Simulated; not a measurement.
Results of PBE+U (PAW) for corundum Cr2O3.

Numerical settings: plane-wave cutoff 520 eV, 8×8×8 k mesh, U_eff Cr 3.7 eV, spin-polarised with opposed moments, scalar-relativistic PAW data made under PBE.

Computed at the level's own relaxed cell.

```
Cr2O3
1.0
    2.52071     1.45533     4.58525
   -2.52071     1.45533     4.58525
    0.00000    -2.91066     4.58525
Cr O
4 6
Cartesian
  0.00000   0.00000  11.66742
  0.00000   0.00000   4.78955
  0.00000   0.00000   2.08832
  0.00000   0.00000   8.96619
  0.99263  -1.45533   5.73156
 -1.75667  -0.13198   5.73156
 -0.99263   1.45533   8.02418
 -0.76404  -1.58731   8.02418
  1.75667   0.13198   8.02418
  0.76404   1.58731   5.73156
```

Q: Give the elastic tensor (Voigt notation, GPa, ions relaxed, in the Cartesian axes of the cell as printed).

A: 
```
  333.7   133.7   145.8   -16.2     0.0     0.0
  133.7   333.7   145.8    16.2     0.0     0.0
  145.8   145.8   310.1     0.0     0.0     0.0
  -16.2    16.2     0.0   139.8     0.0     0.0
    0.0     0.0     0.0     0.0   139.8   -16.2
    0.0     0.0     0.0     0.0   -16.2   100.0
```

Measured, for comparison: elastic constant C11 374 GPa, elastic constant C12 148 GPa, elastic constant C44 159 GPa, elastic constant C33 362 GPa, elastic constant C13 175 GPa, elastic constant C66 113 GPa (temperature not stated, no zero-point or thermal correction; as tabulated in Oses et al. (2018), arXiv:1811.08464). Computed (rounded) less measured: elastic constant C11 -11 %, elastic constant C12 -9 %, elastic constant C44 -12 %, elastic constant C33 -14 %, elastic constant C13 -17 %, elastic constant C66 -12 %.

Computed values are for the static lattice.
